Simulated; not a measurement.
BaO (rock salt): measured values beside static-lattice DFT from the program (plane waves, PAW), each functional on its own relaxed cell.

Basis and source of the measured values:
- a, V, B₀: room temperature; 300 K; as given in Juan A. Santana, Jaron T. Krogel, Paul R. C. Kent et al., The Journal of Chemical Physics (2016), arXiv:1608.06321
- gap: temperature not stated; as given in arXiv:2211.14644
- ΔH_f: room temperature; 298 K; as given in arXiv:1811.08952

| quantity | measured | PBE |
|---|---|---|
| a (Å) | 5.540 | [?] |
| V (Å³/atom) | 21.25 | [?] |
| B₀ (GPa) | 74.1 | [?] |
| gap (eV) | 4.40 | [?] |
| ΔH_f (eV/atom) | -2.84 | [?] |

Question: Fill in the missing entries.

Answer: 
- a (Å), PBE: 5.574
- V (Å³/atom), PBE: 21.65
- B₀ (GPa), PBE: 68.9
- gap (eV), PBE: 2.10
- ΔH_f (eV/atom), PBE: -2.51

Where the basis is not the static lattice, differences also hold thermal and zero-point effects, which the calculations leave out.

The cell was relaxed under the symmetry of its start. Scalar-relativistic: spin–orbit coupling is off unless named, which matters more the heavier the elements.

Potentials: the earlier of the program's two PAW sets.

The program is a plane-wave DFT code.

Formation energies count from the lowest solids of the elements computed at the same level, not from gases.
